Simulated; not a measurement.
## InSe, first-principles data

InSe:
```
InSe
1.0
    4.02706     0.00000     0.00000
   -2.01353     3.48754     0.00000
    0.00000     0.00000    17.05947
In Se
4 4
Direct
  0.33333   0.66667   0.16824
  0.66667   0.33333   0.66824
  0.66667   0.33333   0.83176
  0.33333   0.66667   0.33176
  0.33333   0.66667   0.59426
  0.66667   0.33333   0.09426
  0.66667   0.33333   0.40574
  0.33333   0.66667   0.90574
```

Space group P6_3/mmc (No. 194); conventional cell a = 4.0271 Å, b = 4.0271 Å, c = 17.0595 Å, α = 90.00°, β = 90.00°, γ = 120.00°.

Method: r²SCAN+D4 (plane waves, PAW). Structure relaxed to zero pressure with the same functional. Other levels are named where they apply.

Cell and energy:

- Volume per atom = 29.95 Å³
- Density = 5.37 g/cm³
- Formation energy from the elements (no fitted shifts) = -0.67 eV/atom

Electronic structure:

Band gap: 0.89 eV (direct)
Valence-band maximum: at Γ
Conduction-band minimum: at Γ
Electron effective mass: 0.094, 0.14, 0.14 mₑ (principal values)
Electron effective mass with spin–orbit coupling: 0.093, 0.14, 0.14 mₑ (principal values)
Hole effective mass: 0.087, 1.8, 1.8 mₑ (principal values)
Hole effective mass with spin–orbit coupling: 0.087, 1.3, 1.3 mₑ (principal values)
HSE06 gap on the r²SCAN+D4 cell: 1.21 eV
Gap with spin–orbit coupling: 0.86 eV

Mechanics:

- Bulk modulus (Birch–Murnaghan fit) = 212 kbar
- Pressure derivative B′ = 12.1

Charges:

- Bader charges = In +0.77, Se -0.77 e

Measured values beside these (the calculation is for a static lattice, so differences also hold thermal and zero-point effects unless the basis says static lattice):

| quantity | measured | r²SCAN+D4 | basis and source |
|---|---|---|---|
| gap (eV) | 1.17 | 0.89 (0.86 with spin–orbit coupling); HSE06 1.21 | temperature not stated; as given in Sangtae Kim, Miso Lee, Changho Hong et al., Scientific Data (2020), doi:10.1038/s41597-020-00723-8 |

The cell was relaxed with r²SCAN+D4 under the symmetry of its start. The references are the lowest solids computed at this level, not always the standard phases. Spin–orbit coupling is left out wherever it is not named.

Potentials: the later of the program's two PAW sets.
